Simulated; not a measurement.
Solids that conduct heat least

When phonons scatter at every half wavelength, the thermal conductivity falls to a floor that sound speeds and atom density alone fix.

The yardstick is MgO. High-temperature limit of the Cahill–Pohl model. A layer 10 nm thick carries 1 GW/m².

**Data**

Methods, by column: v_l, v_t, Young's modulus: r²SCAN, elastic tensor, Hill average; volume per atom: r²SCAN, relaxed cell; gap: r²SCAN.

Working rules: κ_min = k_B n^(2/3)(v_l + 2v_t)/2.48 = 0.5567 (v_l + 2v_t)/V^(2/3); drop = flux × thickness/κ_min; relative value = κ_min/κ_min,ref.

| crystal | v_l (km/s) | v_t (km/s) | V (Å³/atom) | Young's modulus (GPa) | E_g (eV) | measured κ near 300 K (W/(m·K)) | κ_min (W/(m·K)) | temperature drop (K) | κ_min (relative) |
|---|---|---|---|---|---|---|---|---|---|
| AlSb (zinc blende) | 4.86 | 2.79 | 29.46 | 81.7 | 1.50 | 56 | 0.609 | 16 | 0.22 |
| GaAlN2 (P-4m2, tP4) | 8.77 | 5.05 | 10.89 | 304 | 3.37 | – | 2.138 | 4.7 | 0.77 |
| ZnTe (zinc blende) | 3.86 | 2.12 | 28.56 | 64.8 | 1.79 | 18 | 0.483 | 21 | 0.17 |
| AlP (zinc blende) | 8.25 | 4.70 | 20.56 | 130 | 1.93 | 90 | 1.309 | 7.6 | 0.47 |
| cubic BN | 16.29 | 10.73 | 5.88 | 901 | 5.00 | 760 | 6.451 | 1.6 | 2.32 |
| MgO (rock salt), reference | 9.82 | 6.12 | 9.29 | 319 | 5.69 | – | 2.779 | 3.6 | 1.00 |
| AlAs (zinc blende) | 6.06 | 3.49 | 22.88 | 113 | 1.81 | 98 | 0.901 | 11 | 0.32 |
| 6H-AlN | 10.90 | 6.38 | 10.42 | 329 | 4.44 | – | 2.761 | 3.6 | 0.99 |
| AgI (zinc blende) | 2.55 | 0.95 | 35.55 | 14.1 | 1.82 | – | 0.229 | 44 | 0.08 |

Started from generated or typed cells, with no claim that the phase is known: 6H-AlN. Runs started from generated or typed cells of the structure named: AlSb; ZnTe; AlP; cubic BN; MgO; AlAs. No claim is made that these are known or stable phases: GaAlN2 (P-4m2, tP4). Over 15 meV/atom above the lowest phase of their formula at hand: cubic BN (60 meV/atom, r²SCAN), 6H-AlN (17 meV/atom, r²SCAN). Spin–orbit coupling is left out unless named; in separate runs it moves the gap by AlSb −0.21 eV (r²SCAN), ZnTe −0.27 eV (r²SCAN), AlAs −0.10 eV (r²SCAN), AgI −0.22 eV (r²SCAN); it moves the gap of GaAlN2 (P-4m2, tP4) by under 0.05 eV.

**Worked example**

For AlSb, step by step:

1. κ_min = 0.5567 × (4.86 + 2 × 2.79)/29.46^(2/3) = 0.609 W/(m·K)
2. temperature drop: 1 GW/m² × 10 nm/0.609 = 16 K
3. relative κ_min: 0.609/2.779 = 0.22

**Result**

Ranking by relative κ_min, lowest first: AgI (0.08 ± 0.0019), ZnTe (0.17 ± 0.0039), AlSb (0.22 ± 0.0049), AlAs (0.32 ± 0.0072), AlP (0.47 ± 0.010), GaAlN2 (P-4m2, tP4) (0.77 ± 0.017), 6H-AlN (0.99 ± 0.022) ≈ MgO (1.00 ± 0.022), cubic BN (2.32 ± 0.052). The ± follows from allowances picked for this note (v_l 3 %, v_t 3 %, volume per atom 1 %), carried to first order and added in quadrature, each row's own inputs moving alone; ≈ joins neighbours closer than their two ± added in quadrature. 6 of the 8 others clearly beat the reference on this figure.

κ_min rises with Young's modulus in these rows (rank correlation 0.98 over 9 rows). The usual reason: stiff bonds mean fast sound. κ_min falls with volume per atom in these rows (rank correlation −0.98 over 9 rows). The usual reason: large atoms bring long, soft bonds and fewer oscillators per volume.

**Caveats**

κ_min estimates the floor for disordered forms near or above the Debye temperature; it is no prediction for the crystal, which as a rule conducts more, and far more where bonds are stiff. Only crystals with gaps over 1.2 eV at this level were drawn, so that electrons carry little heat when undoped. Where several phases of a formula are at hand, those over 0.1 eV/atom above the lowest were not drawn (by r²SCAN where it compared them, else by the largest value; a layered or molecular lowest phase counts only with a dispersion term); other phases could lie lower still. Crystals of Pb, Bi, Tl or Hg, those whose gap spin–orbit coupling moves by over 0.3 eV, and those of Te, I or Sb with no such test at hand were not drawn. Values belong to the structures named, which need not be the stable ones; other polymorphs differ. Rows were sampled with a lean to familiar crystals, related or not, whatever their agreement with measurement; tables with many equal figures were not kept. Limits of the draw: no hydrogen; for moduli and speeds, an anisotropy index under 2.5, no layered crystals; no unfamiliar magnets, and cubic perovskites only if shown or known to be stable. As a rule kept out of such tables: 4f compounds, open-shell compounds run without a Hubbard term, cells found unstable in the tests at hand, cells close to a higher symmetry, and runs set to a pressure or over 12 % in volume from the crystal's fullest run. A dash marks a value that is not given here.

A measured value of the kinds listed is shown where the reference table holds a checked lead value of that kind for the structure, not marked there as doubtful, approximate or recalled, whatever its agreement with ours; values from the Materials Project, the COD, web pages and sources after 2024 are not used, and direct gaps only where our runs find the gap direct. Measured values: AlSb κ near 300 K (lattice; room temperature; 300 K), ZnTe κ near 300 K (lattice; room temperature; 300 K), AlP κ near 300 K (lattice; room temperature; 300 K), cubic BN κ near 300 K (lattice; room temperature; 300 K), AlAs κ near 300 K (lattice; room temperature; 300 K), as given in Toher et al. 2017, arXiv:1611.05714. Differences from them hold thermal and zero-point effects unless the basis says static lattice.
